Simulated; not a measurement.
Input file for the program:

Input:
```yaml
crystal:
  lattice:
    - [0.0, 2.8110279126, 2.8110279126]
    - [2.8110279126, 0.0, 2.8110279126]
    - [2.8110279126, 2.8110279126, 0.0]
  atoms:
    - { symbol: Ge, position: [0.5, 0.5, 0.5] }
    - { symbol: Ge, position: [0.75, 0.75, 0.75] }
kpoints:
  mp_grid: { grid: [13, 13, 13] }
  band_path:
    path:
      - [[0.0, 0.0, 0.0], [0.5, 0.0, 0.5], [0.625, 0.25, 0.625]]  # Γ-X-U
      - [[0.375, 0.375, 0.75], [0.0, 0.0, 0.0], [0.5, 0.5, 0.5], [0.5, 0.25, 0.75], [0.5, 0.0, 0.5]]  # K-Γ-L-W-X
    npoints: 18
basis: { xc_grid: 2 }
hamiltonian:
  xc: lda
  pseudopotentials: { kind: paw }
scf:
  n_extra_bands: 8
  convergence: { dr2_threshold: 0.0000000001 }
  occupations: { method: gaussian, width: 0.05 }
checkpoint: { write: metal.run }
output:
  forces: true
  stress: true
  eigenvalues: true
  cutoff_correction: 700 eV
  dos:
    e_range: [-15.0, 12.0]
    de: 0.05
    nscf_kmesh: { grid: [19, 19, 19] }
    projected: { site_lists: { cell: [Ge] } }
```

Output (shortened):

```
Pseudopotential: Ge, paw, valence charge 14
Functional definition: SPW92
Crystal: 2 atoms, lattice volume = 44.425 Å³
Basis set: ecut = 420 eV, 893 PW (Γ), exchange–correlation on 54×54×54 points (8 copies of the dense FFT grid, shifted against one another)
Bands: 22, of which v1, the nominal top of the filled ones, is band 14 counted from 1 (13 counted from 0)
Symmetry: 48 space group operations
Space group: Fd-3m (ITA 227), of the structure as read, at distance tolerance 3.5e-5 Å
k-points: 84 of 2197
SCF iter   1: F=—  HF=-8431.441717 eV  |F-HF|=—  |Δ(HF+E_count)|=         —  Δρ=4.88e-3  dr2=4.27e-3  ethr=1.77e-3  ⟨swp⟩=6.0  Hψ=8901  notcnv=0  defer=7
preconditioner: auto → none
SCF iter   2: F=—  HF=-8431.439935 eV  |F-HF|=—  |Δ(HF+E_count)|=   1.78e-3  Δρ=2.60e-3  dr2=1.03e-3  ethr=1.53e-5  ⟨swp⟩=1.1  Hψ=2537  notcnv=0  defer=88
SCF iter   3: F=—  HF=-8431.439951 eV  |F-HF|=—  |Δ(HF+E_count)|=   1.60e-5  Δρ=7.87e-4  dr2=1.35e-4  ethr=3.67e-6  ⟨swp⟩=2.0  Hψ=2427  notcnv=0  defer=88
SCF iter   4: F=—  HF=-8431.439770 eV  |F-HF|=—  |Δ(HF+E_count)|=   1.81e-4  Δρ=2.24e-4  dr2=1.24e-5  ethr=4.83e-7  ⟨swp⟩=2.0  Hψ=2584  notcnv=0  defer=88
SCF iter   5: F=—  HF=-8431.439749 eV  |F-HF|=—  |Δ(HF+E_count)|=   2.11e-5  Δρ=5.55e-5  dr2=5.83e-7  ethr=4.44e-8  ⟨swp⟩=2.0  Hψ=2764  notcnv=0  defer=88
SCF iter   6: F=—  HF=-8431.439748 eV  |F-HF|=—  |Δ(HF+E_count)|=   5.73e-7  Δρ=1.87e-5  dr2=6.70e-8  ethr=2.08e-9  ⟨swp⟩=2.0  Hψ=2429  notcnv=0  defer=88
SCF iter   7: F=—  HF=-8431.439748 eV  |F-HF|=—  |Δ(HF+E_count)|=   6.07e-8  Δρ=2.99e-6  dr2=1.46e-9  ethr=2.39e-10  ⟨swp⟩=2.0  Hψ=2764  notcnv=0  defer=88
SCF iter   8: F=-8431.439748 eV  HF=-8431.439748 eV  |F-HF|=6.37e-11  |Δ(HF+E_count)|=   1.32e-9  Δρ=3.84e-7  dr2=3.22e-11  ethr=1.00e-12  ⟨swp⟩=6.6  Hψ=8383  notcnv=0
SCF 1 converged in 8 iterations: F = -8431.439748 eV  dr2 = 3.22e-11
NSCF: frozen V_eff on 110 k-points
NSCF: frozen V_eff on 220 k-points
SCF converged after 8 iterations
Free energy (F): -8431.439748 eV
Harris-Foulkes:  -8431.439748 eV  (|F-HF|=6.37e-11)
Internal energy: -8431.439705 eV  (E = F + TS)
E sigma→0 (E₀):  -8431.439726 eV
Entropy (-TS):   -0.000043 eV (-0.022 meV/atom)
Estimated correction to a cutoff of 700 eV: -0.003407 eV
Fermi energy:    8.533236 eV
--- Per-component energies (eV) ---
  E_band       = -303.730156
  E_kinetic    = 224.576187
  E_local      = -4924.208838  (includes V_loc(G=0)·N_el)
  E_nonlocal   = 843.441706
  E_hartree    = 2158.791411
  E_xc         = -150.868942
  E_vxc        = -130.852989  (∫ρ·V_xc dr)
  E_paw        = -3882.759826  (= ΣΔE_a)
  E_vpaw       = -634.270156  (= ΣTr[D̂ρ^β])
  E_aug_tail   = 0.000604  (compensation charges beyond the density's cutoff)
  E_ewald      = -2704.228660
  E_core_change = 3.816652  (= ΣΔE_core)
  E_smearing   = -0.000043  (= −TS)
  E_closure    =  0.000000  (closes the sum)
  Σ components = -8431.439748   (vs F -8431.439748, Δ=0.00e0)
  [band-id]    e_kinetic+e_local+e_nonlocal+2·e_hartree+e_vxc+e_vpaw+e_augmentation_tail = -303.730664   (vs E_band -303.730156, Δ=-5.08e-4)
--- Forces (eV/Å), atoms counted from 1 ---
  atom   1  Ge     0.00000000     0.00000000     0.00000000
  atom   2  Ge     0.00000000     0.00000000     0.00000000
  max |Σ_I F_I| component: 3.70e-17 eV/Å
--- Stress (GPa, compression-positive) ---
       -0.003860       0.000000       0.000000
        0.000000      -0.003860       0.000000
        0.000000       0.000000      -0.003860
  P = ⅓ Tr σ = -0.0039 GPa (-0.039 kbar)
--- Band table (eV; the first three rows and the last of 84) ---
  k-point 0: bands = ["-16.4376", "-16.4376", "-16.4376", "-16.3997", "-16.3997", "-16.1779", "-16.1779", "-16.1779", "-16.1635", "-16.1635", "-4.4498", "8.4971", "8.5137", "8.5137", "8.5137", "11.0497", "11.0497", "11.0497", "14.7585", "18.0786", "18.0786", "19.2601"]
  k-point 1: bands = ["-16.4415", "-16.4415", "-16.4366", "-16.3944", "-16.3944", "-16.1842", "-16.1842", "-16.1791", "-16.1580", "-16.1580", "-4.3762", "7.0671", "8.3652", "8.3652", "9.4190", "11.2467", "11.2467", "11.3777", "15.1692", "17.5230", "17.5230", "18.8883"]
  k-point 2: bands = ["-16.4489", "-16.4489", "-16.4337", "-16.3833", "-16.3833", "-16.1941", "-16.1941", "-16.1825", "-16.1501", "-16.1501", "-4.1578", "5.5376", "8.0383", "8.0383", "9.4570", "11.6782", "11.6782", "12.4402", "16.0775", "16.9426", "16.9426", "18.4303"]
  k-point 83: bands = ["-16.4888", "-16.4853", "-16.3523", "-16.3258", "-16.2985", "-16.2749", "-16.2647", "-16.2419", "-16.1098", "-16.1066", "-0.7813", "-0.0160", "4.3251", "4.7921", "12.4919", "12.5023", "12.9609", "14.1694", "18.7727", "19.9585", "21.2000", "22.1677"]
```

Cost: around 24 core-seconds (rough) on shared cores.

Symmetry was held in the LDA relaxation. The measured gap is 0.79 eV (static lattice; measured zero-point renormalisation of 52 meV added back; as given in Anna Miglio, Véronique Brousseau-Couture, Emile Godbout et al., npj Computational Materials (2020), arXiv:2011.12765), which this level misses. Spin–orbit coupling is left out wherever it is not named.

Potentials: the later of the program's two PAW sets.

The program is a plane-wave DFT code.
